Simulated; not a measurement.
For 1T (CdI2-type) PtSe₂, r²SCAN (plane waves, PAW) gives:

* **lattice constant a**: 3.717 Å
* **c axis length**: 5.831 Å
* **formation enthalpy**: -0.458 eV/atom

Problem. What does r²SCANh (plane waves, PAW) give for the same quantities?

Solution. 
- lattice constant a: 3.699 Å (shrinks by 0.5 %)
- lattice parameter c: 5.938 Å (increases by 1.8 %)
- formation enthalpy: -0.498 eV/atom (moves by -0.040 eV/atom)

For comparison: lattice constant a 3.727 Å (measured, temperature not stated, no zero-point or thermal correction; as tabulated in Björkman (2014), arXiv:1406.2436); lattice parameter c 5.074 Å (measured, temperature not stated, zero-point anharmonic expansion removed (computed with revB86b-DF2); no thermal correction; as tabulated in Björkman (2014), arXiv:1406.2436).

Changes are worked out from the printed values.

Unless a cell is named, each level is at its own relaxed cell (r²SCAN 23.26, r²SCANh 23.45 Å³/atom).

Levels without +SOC leave out spin–orbit coupling, which shifts energies and cells of such heavy elements.

Caveats: an element that serves as reference has a cell well above its measured volume (r²SCAN, r²SCANh); for a layered or molecular solid the relaxed cell lies over 5 % above the published volume, where the minimum can be shallow (r²SCAN, r²SCANh); the cell comes from a level without a dispersion term, which matters for the spacing of layers, chains or molecules (r²SCAN, r²SCANh). The program's density-functional and Hartree–Fock values are scalar-relativistic unless marked +SOC, with PAW data made under PBE.
